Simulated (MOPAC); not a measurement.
Job for MOPAC: PM7 on CH3Cl (SMILES CCl), a point of a bond scan (R = 2.692 Å).

```
PM7 1SCF PRECISE CHARGE=0 THREADS=1
CH3Cl

C     -1.13203086 1    -0.05804105 1    -0.02637259 1
Cl     1.55531805 1     0.07974367 1     0.03623379 1
H     -1.42221607 1    -0.70023707 1    -0.85239315 1
H     -1.47516431 1    -0.47156717 1     0.91712554 1
H     -1.52253074 1     0.94518825 1    -0.16770178 1
```

Output:

```
*******************************************************************************
 **                                                                           **
 **                              MOPAC v23.2.5                                **
 **                                                                           **
 *******************************************************************************
 ** MOPAC's Digital Object Identifier: https://doi.org/10.5281/zenodo.6511958 **
 **                                                                           **
 ** Please cite the open-source release paper for use of this MOPAC version:  **
 ** J. E. Moussa and J. J. P. Stewart (2026)                                  **
 ** MOPAC: An open-source semiempirical molecular orbital program             **
 ** J. Open Source Softw., 11(119), 8025, https://doi.org/10.21105/joss.08025 **
 *******************************************************************************

                              PM7 CALCULATION RESULTS

 *******************************************************************************
 *  PM7        - The PM7 Hamiltonian to be used
 *
 *
 *
 *                 CHARGE ON SYSTEM = 0
 *
 *
 *
 *  PRECISE    - TIGHTER CRITERIA TO BE USED
 *  1SCF       - DO 1 SCF AND THEN STOP
 *  THREADS=1  - MULTI-THREADING NOT USED
 *  T=         - A TIME OF 172800.0 SECONDS REQUESTED
 *  DUMP=N     - RESTART FILE WRITTEN EVERY 7200.0 SECONDS REQUESTED
 *******************************************************************************
PM7 1SCF PRECISE CHARGE=0 THREADS=1
 CH3Cl

   ATOM   CHEMICAL          X               Y               Z
  NUMBER   SYMBOL      (ANGSTROMS)     (ANGSTROMS)     (ANGSTROMS)

     1       C         -1.13203086  *  -0.05804105  *  -0.02637259  *
     2      Cl          1.55531805  *   0.07974367  *   0.03623379  *
     3       H         -1.42221607  *  -0.70023707  *  -0.85239315  *
     4       H         -1.47516431  *  -0.47156717  *   0.91712554  *
     5       H         -1.52253074  *   0.94518825  *  -0.16770178  *



          CARTESIAN COORDINATES

    NO.       ATOM           X           Y           Z

     1         C         -1.1320     -0.0580     -0.0264
     2        Cl          1.5553      0.0797      0.0362
     3         H         -1.4222     -0.7002     -0.8524
     4         H         -1.4752     -0.4716      0.9171
     5         H         -1.5225      0.9452     -0.1677

 General Reference for PM7:
 "Optimization of Parameters for Semiempirical Methods VI: More Modifications to the
 NDDO Approximations and Re-optimization of Parameters", J. J. P. Stewart, J. Mol. Mod., 1:32, 19 (2013)
 https://link.springer.com/article/10.1007/s00894-012-1667-x

           Empirical Formula: C H3 Cl  =     5 atoms



      MOLECULAR POINT GROUP   :   C3v


      RHF CALCULATION, NO. OF DOUBLY OCCUPIED LEVELS = 7


 -------------------------------------------------------------------------------
 PM7 1SCF PRECISE CHARGE=0 THREADS=1
 CH3Cl



     1SCF WAS SPECIFIED, SO BFGS WAS NOT USED
     SCF FIELD WAS ACHIEVED


                              PM7 CALCULATION
                                                       MOPAC v23.2.5 Linux




          FINAL HEAT OF FORMATION =         64.97596 KCAL/MOL =     271.85941 KJ/MOL


          COSMO AREA              =         88.01 SQUARE ANGSTROMS
          COSMO VOLUME            =         68.49 CUBIC ANGSTROMS

          IONIZATION POTENTIAL    =         10.269133 EV
          HOMO LUMO ENERGIES (EV) =        -10.269 -3.022
          NO. OF FILLED LEVELS    =          7
          MOLECULAR WEIGHT        =         50.4877         POINT GROUP:  C3v

          MOLECULAR DIMENSIONS (Angstroms)

            Atom       Atom       Distance
            H     4   Cl     2     3.20371
            H     3    H     5     1.78502
            H     5   Cl     2     1.46370


          SCF CALCULATIONS        =          1





   ATOM   CHEMICAL          X               Y               Z
  NUMBER   SYMBOL      (ANGSTROMS)     (ANGSTROMS)     (ANGSTROMS)

     1       C         -1.13203086  *  -0.05804105  *  -0.02637259  *
     2      Cl          1.55531805  *   0.07974367  *   0.03623379  *
     3       H         -1.42221607  *  -0.70023707  *  -0.85239315  *
     4       H         -1.47516431  *  -0.47156717  *   0.91712554  *
     5       H         -1.52253074  *   0.94518825  *  -0.16770178  *

                             CARTESIAN COORDINATES

   1    C       -1.132030860    -0.058041050    -0.026372590
   2   Cl        1.555318050     0.079743670     0.036233790
   3    H       -1.422216070    -0.700237070    -0.852393150
   4    H       -1.475164310    -0.471567170     0.917125540
   5    H       -1.522530740     0.945188250    -0.167701780


           Empirical Formula: C H3 Cl  =     5 atoms



      MOLECULAR POINT GROUP   :   C3v


                  EIGENVALUES
 -26.15814 -23.83582 -15.80981 -15.80981 -10.34288 -10.26913 -10.26913  -3.02184
   3.88189   3.88190   4.14378  73.33487  73.48932  73.48932  74.08753  74.08753


              NET ATOMIC CHARGES AND DIPOLE CONTRIBUTIONS

  ATOM NO.   TYPE          CHARGE      No. of ELECS.   s-Pop       p-Pop       d-Pop
    1          C          -0.011650        4.0116     1.15825     2.85340
    2         Cl          -0.442309        7.4423     1.99849     5.44228     0.00155
    3          H           0.151318        0.8487     0.84868
    4          H           0.151320        0.8487     0.84868
    5          H           0.151321        0.8487     0.84868
 DIPOLE           X         Y         Z       TOTAL
 POINT-CHG.    -6.453    -0.331    -0.150     6.464
 HYBRID         0.289     0.015     0.007     0.289
 SUM           -6.165    -0.316    -0.144     6.175


          ATOMIC ORBITAL ELECTRON POPULATIONS

     Atom    s        px        py        pz      x^2-y^2     xz        z^2       yz        xy
    1  C   1.15825   0.56066   1.14576   1.14698
    2 Cl   1.99849   1.44417   1.99847   1.99964   0.00093   0.00015   0.00031   0.00000   0.00016
    3  H   0.84868
    4  H   0.84868
    5  H   0.84868

 **********************
 *                    *
 * JOB ENDED NORMALLY *
 *                    *
 **********************




 == MOPAC DONE ==
```

The run finished.

Cost: about 0.020 core-seconds (a rough figure).
